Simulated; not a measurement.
According to the unnamed program at the PBEsol level (PAW), C in the diamond structure (Fd-3m) relaxes to a = 3.554 Å. C has 4 nearest neighbours from 1.54 Å (tetrahedral).

It is gapped at this level: 4.03 eV (indirect). The valence maximum lies at Γ and the conduction minimum on the Γ–X line, 73 % of the way from Γ (6 equivalent valleys).

Measured, for comparison: gap (eV) 5.48 [0 K or low temperature; as given in arXiv:1206.3780] against 4.03; a (Å) 3.553 [static lattice; 0 K; as given in Daniel Mejia-Rodriguez, S. B. Trickey, Physical review. B. (2018), arXiv:1807.09216] against 3.554. The calculation is for a static lattice.

The cell was relaxed with PBEsol under the symmetry of its start.

Potentials: the later of the program's two PAW sets.
